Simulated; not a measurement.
Rock-salt NaBr was calculated with PBEsol-D3(BJ) (plane waves, PAW).

Run with plane-wave cutoff 520 eV, 10×10×10 k mesh, Fermi–Dirac smearing 0.01 eV, scalar-relativistic PAW data made under PBE.

The direct gap at Γ against volume; x = 100 ln(V/24.448 Å³). One gap is withheld.

| V (Å³/atom) | x | gap (eV) |
|---|---|---|
| 22.981 | -6.19 | 4.464 |
| 23.470 | -4.08 | 4.391 |
| 23.959 | -2.02 | 4.321 |
| 24.448 | 0.00 | 4.256 |
| 24.937 | 1.98 | 4.194 |
| 25.426 | 3.92 | 4.135 |
| 25.915 | 5.83 | ? |

Question: Fit a straight line to the rows shown, give the volume deformation potential and predict the withheld gap.

Answer: Means of the 6 rows: x̄ = -1.065, ȳ = 4.2935 eV. Σ(x − x̄)(y − ȳ) = -2.3271 and Σ(x − x̄)² = 71.524, so the slope is -0.0325 eV per unit of x, and dE_g/d ln V = 100 × (-0.0325) eV. At x = 5.83: 4.2935 + (-0.0325) × (5.83 − (-1.065)) = 4.069 eV. The run gives 4.079 eV, 0.010 eV above the line, as the curve bends the same way over all rows.

Measured, for comparison: band gap 7.1 eV (temperature not stated, not corrected to a static lattice; as tabulated in Aguado et al. (1998), arXiv:cond-mat/9809176).

Spin–orbit coupling is not included.
